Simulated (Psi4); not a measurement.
# C2H8Si (dimethylsilane) at B3LYP/6-31G(d) (Cartesian functions)

What is the energy change on altering one bond length of C2H8Si (dimethylsilane) at B3LYP/6-31G* (Cartesian functions)? 

The calculation is run with Psi4 1.11.

**The experiment to reproduce.**

From NIST CCCBDB, for the gas: dipole moment 0.75 D.

The results are compared with them further down.

### 1 Starting point

C2H8Si has 11 atoms, charge 0, and is taken as a singlet. As SMILES, `C[SiH2]C`. The shape is that of a PBE0-D4/def2-TZVP optimisation.

Bond lengths: C1–Si2 1.872 Å, Si2–C3 1.872 Å, C1–H4 1.092 Å, C1–H5 1.093 Å, C1–H6 1.093 Å, Si2–H7 1.491 Å, Si2–H8 1.491 Å, C3–H9 1.093 Å, C3–H10 1.092 Å, C3–H11 1.093 Å. Some angles: C1–Si2–C3 111.5°, C1–Si2–H7 109.5°, C1–Si2–H8 109.5°, C3–Si2–H7 109.5°, C3–Si2–H8 109.5°, Si2–C1–H4 111.0°, Si2–C1–H5 110.9°, Si2–C1–H6 110.9°, Si2–C3–H9 110.9°, Si2–C3–H10 111.0°.

### 2 Energy and forces at B3LYP/6-31G(d) (Cartesian functions)

Input file c2h8si.xyz:

```xyz
11
C2H8Si
C     -1.050200     0.967200    -0.661200
Si    -0.309200    -0.653200    -0.087600
C      1.346600    -0.392300     0.745700
H     -2.015800     0.806900    -1.146100
H     -0.391700     1.464600    -1.377800
H     -1.204900     1.644900     0.182100
H     -0.139900    -1.564200    -1.256100
H     -1.245100    -1.319300     0.863300
H      2.058200     0.075200     0.060400
H      1.772600    -1.342000     1.077400
H      1.244800     0.255200     1.620300
```

Input file run.py:

```python
import psi4

psi4.set_memory(1600000000)
psi4.set_num_threads(1)
psi4.core.set_output_file('output.dat', False)

with open('c2h8si.xyz') as f:
    atoms = ''.join(f.readlines()[2:])
m = psi4.geometry('0 1\n' + atoms + 'symmetry c1')

options = {'reference': 'rks', 'puream': False, 'e_convergence': 1e-09, 'd_convergence': 1e-08, 'scf_type': 'pk', 'dft_radial_points': 99, 'dft_spherical_points': 590}
psi4.set_options(options)

e, wfn = psi4.gradient('b3lyp/6-31G*', return_wfn=True)
psi4.oeprop(wfn, 'MAYER_INDICES', 'MULLIKEN_CHARGES', 'QUADRUPOLE', title='B3LYP')
print('gradient / Eh bohr^-1')
print(e.np.round(6))
print(f'energy = {wfn.energy():.10f} Eh')
```

Launch:

```
python run.py
```

output.dat:

```text
[...]
  Running in c1 symmetry.
[...]
  Nuclear repulsion =  114.158504220796615
[...]
  Multiplicity = 1
[...]
  Nalpha       = 17
  Nbeta        = 17
[...]
    Number of basis functions: 65
[...]
   @RKS iter   1:  -370.17187936090664   -2.97352e-01   1.29210e-02 DIIS/ADIIS
[...]
   @RKS iter  10:  -370.53763425310410   -8.24230e-12   6.82880e-09 DIIS
[...]
    Orbital Energies [Eh]
    ---------------------
    Doubly Occupied:
       1A    -66.113298     2A    -10.164565     3A    -10.164553
       4A     -5.263650     5A     -3.622385     6A     -3.622013
       7A     -3.621541     8A     -0.706369     9A     -0.681248
      10A     -0.493173    11A     -0.415377    12A     -0.411374
      13A     -0.394238    14A     -0.394022    15A     -0.318441
      16A     -0.313951    17A     -0.308303
[...]
  @RKS Final Energy:  -370.53763425310410
   => Energetics <=
    Nuclear Repulsion Energy =            114.1585042207966154
    One-Electron Energy =                -735.2938298483794597
    Two-Electron Energy =                 278.6815311493579657
    DFT Exchange-Correlation Energy =     -28.0838397748792481
    Empirical Dispersion Energy =           0.0000000000000000
    VV10 Nonlocal Energy =                  0.0000000000000000
    Total Energy =                       -370.5376342531041018
[...]
  -Total Gradient:
     Atom            X                  Y                   Z
    ------   -----------------  -----------------  -----------------
       1        0.001366909279    -0.002162766661     0.001016617071
       2        0.002529774125     0.005292926862     0.000724311706
       3       -0.002461482830     0.000029522465    -0.001279154973
       4        0.002060611694    -0.000406195688     0.001117358145
       5       -0.000820766068    -0.001526514214     0.001465722151
       6        0.000584356038    -0.001867678422    -0.001245795353
       7        0.000123707197     0.000639684621     0.000418235029
       8        0.000481613818     0.000572652729    -0.000260070189
       9       -0.001903399732    -0.000904782420     0.000823949591
      10       -0.001449400575     0.001542312177    -0.000935917209
      11       -0.000514615420    -0.001214682286    -0.001846022309
[...]
 Multipole Moments:
 ------------------------------------------------------------------------------------
     Multipole            Electronic (a.u.)      Nuclear  (a.u.)        Total (a.u.)
 ------------------------------------------------------------------------------------
 L = 1.  Multiply by 2.5417464519 to convert [e a0] to [Debye]
 Dipole X            :         -0.5528481            0.6948138            0.1419657
 Dipole Y            :         -1.1357505            1.4281526            0.2924021
 Dipole Z            :         -0.1568668            0.1971487            0.0402818
 Magnitude           :                                                    0.3275299
 L = 2.  Multiply by 1.3450342976 to convert [e a0^2] to [Debye ang]
 Quadrupole XX       :       -145.6420979          124.3677831          -21.2743149
 Quadrupole XY       :         39.0956323          -39.5246780           -0.4290458
[...]
  Mulliken Charges: (a.u.)
   Center  Symbol    Alpha    Beta     Spin     Total
       1     C     3.32962  3.32962  0.00000 -0.65924
       2    SI     6.75194  6.75194  0.00000  0.49612
       3     C     3.32961  3.32961  0.00000 -0.65921
       4     H     0.41504  0.41504  0.00000  0.16993
       5     H     0.41766  0.41766  0.00000  0.16469
       6     H     0.41765  0.41765  0.00000  0.16471
       7     H     0.54407  0.54407  0.00000 -0.08813
       8     H     0.54406  0.54406  0.00000 -0.08812
       9     H     0.41766  0.41766  0.00000  0.16468
      10     H     0.41505  0.41505  0.00000  0.16990
      11     H     0.41766  0.41766  0.00000  0.16468
[...]
```

The script printed:

```text
gradient / Eh bohr^-1
[[ 1.367e-03 -2.163e-03  1.017e-03]
 [ 2.530e-03  5.293e-03  7.240e-04]
 [-2.461e-03  3.000e-05 -1.279e-03]
 [ 2.061e-03 -4.060e-04  1.117e-03]
 [-8.210e-04 -1.527e-03  1.466e-03]
 [ 5.840e-04 -1.868e-03 -1.246e-03]
 [ 1.240e-04  6.400e-04  4.180e-04]
 [ 4.820e-04  5.730e-04 -2.600e-04]
 [-1.903e-03 -9.050e-04  8.240e-04]
 [-1.449e-03  1.542e-03 -9.360e-04]
 [-5.150e-04 -1.215e-03 -1.846e-03]]
energy = -370.5376342531 Eh
```

It took 12 s on 1 thread of AMD EPYC 9R45 (Zen 5), shared host; peak memory 0.79 GiB.

### 3 The distorted shape, same level

Input file calc.py:

```python
import psi4

psi4.set_memory('1600 MB')
psi4.set_num_threads(1)
psi4.set_output_file('output.dat', False)

geom = psi4.geometry("""
0 1
C     -0.926435     0.425019    -1.335867
Si    -0.185435    -1.195381    -0.762267
C      1.470365    -0.934481     0.071033
H     -1.892035     0.264719    -1.820767
H     -0.267935     0.922419    -2.052467
H     -1.204900     1.644900     0.182100
H     -0.016135    -2.106381    -1.930767
H     -1.121335    -1.861481     0.188633
H      2.181965    -0.466981    -0.614267
H      1.896365    -1.884181     0.402733
H      1.368565    -0.286981     0.945633
symmetry c1
no_reorient
no_com
""")

options = {'basis': '6-31G*', 'puream': False, 'e_convergence': 1e-09, 'd_convergence': 1e-08, 'scf_type': 'pk', 'dft_radial_points': 99, 'dft_spherical_points': 590}
psi4.set_options(options)

result, w = psi4.gradient("b3lyp", return_wfn=True)
print('gradient / Eh bohr^-1')
print(result.np.round(6))
print(f'energy = {w.energy():.10f} Eh')
```

Launch:

```
python calc.py
```

output.dat, shortened:

```text
[...]
  Running in c1 symmetry.
[...]
  Nuclear repulsion =  111.857844306920271
[...]
  Multiplicity = 1
[...]
  Nalpha       = 17
  Nbeta        = 17
[...]
    Number of basis functions: 65
[...]
   @RKS iter   1:  -369.92232702530589   -2.70359e-01   1.38450e-02 ADIIS/DIIS
[...]
   @RKS iter  11:  -370.41380219423797   -3.80851e-12   7.40384e-09 DIIS
[...]
    Orbital Energies [Eh]
    ---------------------
    Doubly Occupied:
       1A    -66.122159     2A    -10.220986     3A    -10.166630
       4A     -5.272306     5A     -3.630954     6A     -3.630723
       7A     -3.630266     8A     -0.703987     9A     -0.674300
      10A     -0.497858    11A     -0.423248    12A     -0.408418
      13A     -0.401354    14A     -0.345442    15A     -0.323910
      16A     -0.315261    17A     -0.279932
[...]
  @RKS Final Energy:  -370.41380219423797
   => Energetics <=
    Nuclear Repulsion Energy =            111.8578443069202706
    One-Electron Energy =                -730.4578429413510321
    Two-Electron Energy =                 276.1361876088124063
    DFT Exchange-Correlation Energy =     -27.9499911686196043
    Empirical Dispersion Energy =           0.0000000000000000
    VV10 Nonlocal Energy =                  0.0000000000000000
    Total Energy =                       -370.4138021942379737
[...]
 Multipole Moments:
[...]
  -Total Gradient:
     Atom            X                  Y                   Z
    ------   -----------------  -----------------  -----------------
       1        0.005790055527    -0.023155646363    -0.029937946436
       2        0.002499132070    -0.000600952081    -0.014791456654
       3       -0.002515064860     0.000520768897    -0.000396677573
       4        0.005810345148    -0.009557392234    -0.008159295567
       5        0.000632336918    -0.011536913589    -0.007399284333
       6       -0.010162262921     0.044825096612     0.057335592854
       7        0.000948231437    -0.001064198603     0.002975977759
       8        0.000237955388     0.000797083882     0.001290194175
       9       -0.002133463006    -0.000886610371     0.000741504003
      10       -0.001519820868     0.001770712429    -0.000613662800
      11        0.000414408107    -0.001107264353    -0.001047339043
[...]
```

On the terminal:

```text
gradient / Eh bohr^-1
[[ 0.00579  -0.023156 -0.029938]
 [ 0.002499 -0.000601 -0.014791]
 [-0.002515  0.000521 -0.000397]
 [ 0.00581  -0.009557 -0.008159]
 [ 0.000632 -0.011537 -0.007399]
 [-0.010162  0.044825  0.057336]
 [ 0.000948 -0.001064  0.002976]
 [ 0.000238  0.000797  0.00129 ]
 [-0.002133 -0.000887  0.000742]
 [-0.00152   0.001771 -0.000614]
 [ 0.000414 -0.001107 -0.001047]]
energy = -370.4138021942 Eh
```

Wall time 12 s (1 thread of AMD EPYC 9R45 (Zen 5), shared host); peak memory 1.3 GiB.

### 4 What came out

At B3LYP/6-31G* (Cartesian functions):

| quantity | value |
| --- | --- |
| first shape: total energy | -370.53763 Eh |
| first shape: dipole moment | 0.83 D |
| first shape: HOMO energy | -8.39 eV |
| first shape: LUMO energy | 1.59 eV |
| first shape: HOMO–LUMO gap | 9.98 eV |
| first shape: largest force on an atom | 0.304 eV/Å |
| distorted shape: total energy | -370.41380 Eh |
| distorted shape: dipole moment | 0.86 D |
| distorted shape: HOMO energy | -7.62 eV |
| distorted shape: LUMO energy | -1.88 eV |
| distorted shape: HOMO–LUMO gap | 5.73 eV |
| distorted shape: largest force on an atom | 3.779 eV/Å |
| energy change with the C1–H6 bond stretched from 1.093 to 1.967 Å | 3.370 eV |

What this shows: With the C1–H6 bond stretched from 1.093 to 1.967 Å the energy rises by 3.37 eV (325 kJ/mol). The first shape isn't relaxed at this level, so the change isn't measured from a minimum. A restricted reference can't describe the breaking bond well at this length. The largest force (first shape) is 0.30 eV/Å: the shape isn't a stationary point for this species at this level. Mulliken charges (first shape) run from -0.66 on C1 to +0.50 on Si2; they depend strongly on the basis. The measured dipole moment is 0.75 D (NIST CCCBDB); the computed value is 0.08 D (11 %) too high.
